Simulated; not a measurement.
# Data sheet: CoSi₂ (DFT)

CoSi2:
```cif
data_CoSi2
_chemical_formula_sum 'Co1 Si2'
_space_group_name_H-M_alt 'P 1'
_space_group_IT_number 1
_cell_length_a 3.72903
_cell_length_b 3.72903
_cell_length_c 3.72903
_cell_angle_alpha 60.000
_cell_angle_beta 60.000
_cell_angle_gamma 60.000
loop_
_space_group_symop_operation_xyz
  'x, y, z'
loop_
_atom_site_label
_atom_site_type_symbol
_atom_site_fract_x
_atom_site_fract_y
_atom_site_fract_z
_atom_site_occupancy
Co1 Co 0.00000 0.00000 0.00000 1
Si1 Si 0.75000 0.75000 0.75000 1
Si2 Si 0.25000 0.25000 0.25000 1
```

Space group Fm-3m (No. 225), fluorite or antifluorite type; conventional cell a = b = c = 5.2736 Å, α = β = γ = 90.00°.

Method: the unnamed program at the LDA level (PAW). The cell and atoms are relaxed at this level. Other levels are named where they apply.

### Cell and energy

- Volume per atom: 12.22 Å³
- Density: 5.21 g/cm³
- Formation energy from the elements (no fitted shifts): -0.62 eV/atom

### Electronic structure

- Electronic character: metallic (no gap)
- Density of states at the Fermi level: 0.33 states/eV per atom (mean over ±0.08 eV)

### Mechanics

* **Bulk modulus (Birch–Murnaghan fit)**: 203 GPa
* **Pressure derivative B′**: 4.5
* **Elastic constants (relaxed ions, GPa)**: C11 = 276, C12 = 167, C44 = 100
* **Mechanical stability**: stable (all eigenvalues of C positive)
* **Hill bulk and shear moduli**: 204 and 78.3 GPa
* **Young's modulus**: 208 GPa
* **Poisson's ratio**: 0.33
* **Debye temperature from the elastic constants**: 562 K

### Phonons

- Highest zone-centre frequency = 348 cm⁻¹
- Zone-centre stability = no imaginary mode at Γ
- Dynamical stability on the path = stable (no imaginary branch)
- Zero-point energy = 54.7 meV/atom
- Vibrational entropy at 300 K = 20.1 J/(K·mol of atoms)

Measured values beside these (the calculation is for a static lattice, so differences also hold thermal and zero-point effects unless the basis says static lattice):

| quantity | measured | LDA | basis and source |
|---|---|---|---|
| a (Å) | 5.365 | 5.274 | room temperature; as given in Ganesh Hegde, R. Chris Bowen, Applied Physics Letters (2014), arXiv:1405.1317 |
| ΔH_f (eV/atom) | -0.36 | -0.62 | room temperature; 298 K; as given in Amanda Wang, Ryan Kingsbury, Matthew McDermott et al., Scientific Reports (2021), doi:10.1038/s41598-021-94550-5 |

The LDA relaxation kept the symmetry of its start. No spin polarisation was allowed. As this level gives no gap, shear constants depend on the k-mesh and smearing (Fermi–Dirac, 0.1 eV here). As this level gives no gap, phonon frequencies hold no LO–TO term and depend on the k-mesh and smearing (Fermi–Dirac, 0.1 eV here). The references are the lowest solids computed at this level, not always the standard phases.

Potentials: the later of the program's two PAW sets.
